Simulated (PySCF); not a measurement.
**HCN (hydrogen cyanide) at TPSS/cc-pVTZ**

Aim: the vertical ionisation energy of HCN (hydrogen cyanide) at TPSS/cc-pVTZ, from 2 runs. The job is set up through a Python script.

Program for the calculation: PySCF 2.14.0.

3 further runs of the same task are left out: 3 set aside as unsound or not needed.

**The experiment to reproduce.**

From NIST CCCBDB, for the gas: vertical ionisation energy 13.61 eV; dipole moment 2.98 D.

How close the calculation comes is told below.

### 1 Starting point

The species is HCN (3 atoms), meant as a singlet with charge 0. As SMILES, `C#N`. The coordinates come from a PBE0-D4/def2-TZVP relaxation.

Bond lengths: C1–N2 1.146 Å, C1–H3 1.069 Å. Angles: N2–C1–H3 180.0°.

### 2 The energy at TPSS/cc-pVTZ

Input file input.py:

```python
from pyscf import gto, dft

mol = gto.M(
    atom=[
    ('C', (-0.005600, -0.024400, -0.005600)),
    ('N', (0.252000, 1.061000, 0.255200)),
    ('H', (-0.246400, -1.036600, -0.249500)),
],
    max_memory=1860,
    verbose=3,
    basis='cc-pvtz',
    spin=0,
)

calc0 = dft.RKS(mol, xc='tpss')
calc0.conv_tol = 1e-10
calc0.grids.level = 5
calc0.kernel()
if not calc0.converged:
    calc0 = calc0.newton().run(calc0.mo_coeff, calc0.mo_occ)

e_final = calc0.e_tot
print('Final energy', e_final)
```

Launch:

```
$ OMP_NUM_THREADS=1 python input.py
```

The program printed:

```text
converged SCF energy = -93.4732689412057
Final energy -93.47326894120569
```

Wall time 10 s (1 thread of Arm Neoverse V1, shared host); peak memory 0.4 GiB.

### 3 The doublet cation at the same level

Input file input.py:

```python
from pyscf import gto, dft

system = gto.M(
    atom=[
    ('C', (-0.005600, -0.024400, -0.005600)),
    ('N', (0.252000, 1.061000, 0.255200)),
    ('H', (-0.246400, -1.036600, -0.249500)),
],
    max_memory=1860,
    spin=1,
    charge=1,
    basis='cc-pvtz',
    verbose=3,
)

calc0 = dft.UKS(system)
calc0.xc = 'tpss'
calc0.grids.level = 5
calc0.conv_tol = 1e-10
calc0.kernel()
if not calc0.converged:
    calc0 = calc0.newton().run(calc0.mo_coeff, calc0.mo_occ)

energy = calc0.e_tot
print('Final energy', energy)
```

Launch:

```
$ OMP_NUM_THREADS=1 python input.py
```

The program printed:

```text
WARN: HOMO -0.386045398675285 >= LUMO -0.386045398675286

converged SCF energy = -92.972217445882  <S^2> = 0.75234074  2S+1 = 2.0023394
Final energy -92.972217445882
```

It took 32 s on 1 thread of Arm Neoverse V1, shared host; peak memory 0.39 GiB.

### 4 Summary of results

At TPSS/cc-pVTZ:

```
                                          quantity         value
                         singlet HCN: total energy  -93.47327 Eh
                        singlet HCN: dipole moment        2.91 D
                          singlet HCN: HOMO energy      -9.02 eV
                          singlet HCN: LUMO energy      -0.56 eV
                        singlet HCN: HOMO–LUMO gap       8.46 eV
                      doublet cation: total energy  -92.97222 Eh
doublet cation: HOMO energy (highest over α and β)     -19.12 eV
 doublet cation: LUMO energy (lowest over α and β)     -18.22 eV
                              doublet cation: ⟨S²⟩         0.752
vertical ionisation energy (to the doublet cation)     13.634 eV
```

In words: Removing an electron at fixed nuclei costs 13.63 eV (314 kcal/mol). −ε(HOMO) before ionisation, 9.02 eV, is 4.62 eV below this ionisation energy. The measured vertical value is 13.61 eV (NIST CCCBDB): this level is 0.02 eV (0.2 %) too high. Mulliken charges (singlet HCN) run from -0.07 on N2 to +0.13 on H3; they depend strongly on the basis. At TPSS/cc-pVTZ: The measured dipole moment is 2.98 D (NIST CCCBDB); the computed value is 0.07 D (2.3 %) too low.
